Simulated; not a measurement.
Rock-salt ScN was calculated with PBE (plane waves, PAW).

Settings: plane-wave cutoff 520 eV, 14×14×14 k mesh, Fermi–Dirac smearing 0.01 eV, scalar-relativistic PAW data made under PBE.

The volume scan:

```json
[
 {"V (Å³/atom)": "10.787", "E − E_lowest (meV/atom)": "28.48"},
 {"V (Å³/atom)": "11.017", "E − E_lowest (meV/atom)": "12.22"},
 {"V (Å³/atom)": "11.246", "E − E_lowest (meV/atom)": "2.95"},
 {"V (Å³/atom)": "11.476", "E − E_lowest (meV/atom)": "0.00"},
 {"V (Å³/atom)": "11.705", "E − E_lowest (meV/atom)": "2.74"},
 {"V (Å³/atom)": "11.935", "E − E_lowest (meV/atom)": "10.61"},
 {"V (Å³/atom)": "12.164", "E − E_lowest (meV/atom)": "23.12"}
]
```

Question: Fit the third-order Birch–Murnaghan equation and give B0 and B′.

Answer: V0 = 11.476 Å³/atom, B0 = 198 GPa, B′ = 4.1 (fit to the energies at full precision).

Measured, for comparison: equilibrium volume per atom 11.40 Å³/atom (room temperature, no zero-point or thermal correction; as tabulated in Ekuma et al. (2012), arXiv:1206.4277). Computed (rounded) less measured: equilibrium volume per atom +0.7 %.

Note: the gap of the solid is closed in this run; this level leaves the solid without a gap, although one is measured.

Computed values are for the static lattice.
